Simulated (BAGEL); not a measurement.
**AlCl (aluminium monochloride) at HF/6-31G(d) (density fitting with qzvpp-jkfit, spherical functions)**

What is the energy change on altering one bond length of AlCl (aluminium monochloride) at HF/6-31G* (density fitting with qzvpp-jkfit, spherical functions)? 

The results are computed with BAGEL 1.2.2.

3 further runs of the same task are left out: 3 set aside as unsound or not needed.

**What is known from experiment.**

For the free AlCl molecule, ultraviolet absorption in laser-ablated gas cooled by helium puts the A¹Π(v′=0) ← X¹Σ⁺(v=0) Q branch of Al³⁵Cl, a peak of overlapping lines, at 38237.4877 ± 0.0005 cm⁻¹ [1]. Laser-induced fluorescence in a cryogenic buffer-gas beam used the same Q transitions, at a nominal wavelength of 261.5 nm [2]. A Dunham fit to the absorption data, which cover only the 0–0 and 1–1 bands, gives a minimum-to-minimum energy Tₑ of 38253.22 ± 0.02 cm⁻¹ [1]. The Q-branch peak lies about 16 cm⁻¹ below this, chiefly because the zero-point energy is smaller in the A state.

For the A state, the fit gives harmonic frequencies ωₑ of 452.54 ± 0.05 cm⁻¹ (Al³⁵Cl) and 447.19 ± 0.05 cm⁻¹ (Al³⁷Cl) [1]; anharmonicity puts the fundamentals about 11 cm⁻¹ lower. The rotational constants Bₑ are 0.24535 ± 0.00002 and 0.23958 ± 0.00002 cm⁻¹, respectively [1]. The equilibrium bond length is reported as 2.1220 Å [1], but Bₑ implies a bond about 0.002 Å longer, so the third decimal is doubtful.

For the a³Π₁ state, two experimental Tₑ values quoted from earlier work are 24593.84 and 24855.46 cm⁻¹ [1]. Their difference is close to the zero-point energy of the triplet state, so the higher value may refer to its v=0 level, counted from the ground-state minimum, rather than to its own minimum. The same two experiments give a³Π₁–a³Π₀ splittings of 65.84 and 62.36 cm⁻¹, and a³Π₂–a³Π₁ splittings of 64.16 and 64.29 cm⁻¹ [1]; the spread is thus much larger for the lower interval.

Sources

[1] "Spectroscopy on the $A^1\Pi \leftarrow X^1\Sigma^+$ Transition of Buffer-Gas Cooled AlCl" (2021, arXiv:2105.01211)
[2] "Low Duty Cycle Pulsed UV Technique for Spectroscopy of Aluminum Monochloride" (2024, arXiv:2406.03483)

The runs below aren't set against these values.

### 1 The molecule

The species is AlCl (2 atoms), meant as a singlet with charge 0. As SMILES, `[Al][Cl]`. The bond length is the measured one.

Bond lengths: Al1–Cl2 2.130 Å.

### 2 The energy at HF/6-31G(d) (density fitting with qzvpp-jkfit, spherical functions)

calc.json

```json
{ "bagel" : [

{
  "title" : "molecule",
  "basis" : "6-31gs.json",
  "df_basis" : "qzvpp-jkfit",
  "angstrom" : true,
  "geometry" : [
    { "atom" : "Al", "xyz" : [       0.000000,       0.000000,       0.000000 ] },
    { "atom" : "Cl", "xyz" : [       0.000000,       0.000000,       2.130113 ] }
  ]
},

{ "title" : "hf" },

{ "title" : "print", "file" : "orbitals.molden", "orbitals" : true }

]}
```

The basis set 6-31G* is read from a file made from the Basis Set Exchange's data (not shown).

Run with:

```
BAGEL_NUM_THREADS=1 BAGEL calc.json > calc.out
```

Standard output:

```text
* using 1 threads per process

  ===============================================================
  ===============================================================

  *** Geometry ***

  { "atom" : "Al", "xyz" : [      0.000000,      0.000000,      0.000000 ] },
  { "atom" : "Cl", "xyz" : [      0.000000,      0.000000,      4.025330 ] },

  Number of auxiliary basis functions:      256

  Since a DF basis is specified, we compute 2- and 3-index integrals:
    o Being stored without compression. Storage requirement is 0.003 GB

  Number of basis functions:       36
  Number of electrons      :       30

    * METHOD: MOLECULE                             0.05

  *** RHF ***

  === Nuclear Repulsion ===
    54.9023284483

      * DIIS with orbital gradients will be used.

  === RHF iteration (6-31gs.json) ===
      0       -701.40284388          0.01107857           0.01
      1       -701.44065693          0.00454342           0.01
      2       -701.44654164          0.00087998           0.01
      3       -701.44699504          0.00015415           0.01
      4       -701.44700706          0.00006012           0.01
      5       -701.44700861          0.00001227           0.01
      6       -701.44700867          0.00000190           0.01
      7       -701.44700867          0.00000019           0.01
      8       -701.44700867          0.00000006           0.01
      9       -701.44700867          0.00000001           0.01
     10       -701.44700867          0.00000000           0.01
    * SCF iteration converged.

    * Permanent dipole moment:
           (    0.000000,     0.000000,     0.675258) a.u.

    * METHOD: HF                                   0.12

    * METHOD: PRINT                                0.00

  ===============================================================
```

Wall time 0.3 s (1 thread of Arm Neoverse V1, shared host).

### 3 The distorted shape

hf.json

```json
{ "bagel": [

{
  "title": "molecule",
  "basis": "6-31gs.json",
  "df_basis": "qzvpp-jkfit",
  "angstrom": true,
  "geometry": [
    { "atom": "Al", "xyz": [    0.000000,    0.000000,   -1.065087 ] },
    { "atom": "Cl", "xyz": [    0.000000,    0.000000,    2.130113 ] }
  ]
},
{ "title": "hf" },
{ "title": "print", "file": "orbitals.molden", "orbitals": true }

]}
```

The basis set 6-31G* is read from a file made from the Basis Set Exchange's data (not shown).

Run with:

```
BAGEL_NUM_THREADS=1 BAGEL hf.json > hf.out
```

Standard output:

```text
* using 1 threads per process

  ===============================================================
  ===============================================================

  *** Geometry ***

  { "atom" : "Al", "xyz" : [      0.000000,      0.000000,     -2.012723 ] },
  { "atom" : "Cl", "xyz" : [      0.000000,      0.000000,      4.025330 ] },

  Number of auxiliary basis functions:      256

  Since a DF basis is specified, we compute 2- and 3-index integrals:
    o Being stored without compression. Storage requirement is 0.003 GB

  Number of basis functions:       36
  Number of electrons      :       30

    * METHOD: MOLECULE                             0.05

  *** RHF ***

  === Nuclear Repulsion ===
    36.6012029163

      * DIIS with orbital gradients will be used.

  === RHF iteration (6-31gs.json) ===
      0       -701.30474804          0.01254923           0.01
      1       -701.36183336          0.00554989           0.01
      2       -701.37312956          0.00101631           0.01
      3       -701.37365484          0.00024063           0.01
      4       -701.37369723          0.00008907           0.01
      5       -701.37370397          0.00001570           0.01
      6       -701.37370411          0.00000238           0.01
      7       -701.37370411          0.00000040           0.01
      8       -701.37370411          0.00000011           0.01
      9       -701.37370411          0.00000003           0.01
     10       -701.37370411          0.00000001           0.01
    * SCF iteration converged.

    * Permanent dipole moment:
           (    0.000000,     0.000000,     3.905809) a.u.

    * METHOD: HF                                   0.12

    * METHOD: PRINT                                0.00

  ===============================================================
```

It took 0.3 s on 1 thread of Arm Neoverse V1, shared host.

### 4 Outcome

Level: HF/6-31G* (density fitting with qzvpp-jkfit, spherical functions).

| quantity | value |
| --- | --- |
| first shape: total energy | -701.44701 Eh |
| first shape: dipole moment | 1.72 D |
| first shape: HOMO energy | -9.03 eV |
| first shape: LUMO energy | 0.93 eV |
| first shape: HOMO–LUMO gap | 9.96 eV |
| distorted shape: total energy | -701.37370 Eh |
| distorted shape: dipole moment | 9.93 D |
| distorted shape: HOMO energy | -9.23 eV |
| distorted shape: LUMO energy | -0.63 eV |
| distorted shape: HOMO–LUMO gap | 8.60 eV |
| energy change with the Al1–Cl2 bond stretched from 2.130 to 3.195 Å | 1.995 eV |

With the Al1–Cl2 bond stretched from 2.130 to 3.195 Å the energy rises by 1.99 eV (192 kJ/mol). The first shape isn't relaxed at this level, so the change isn't measured from a minimum.
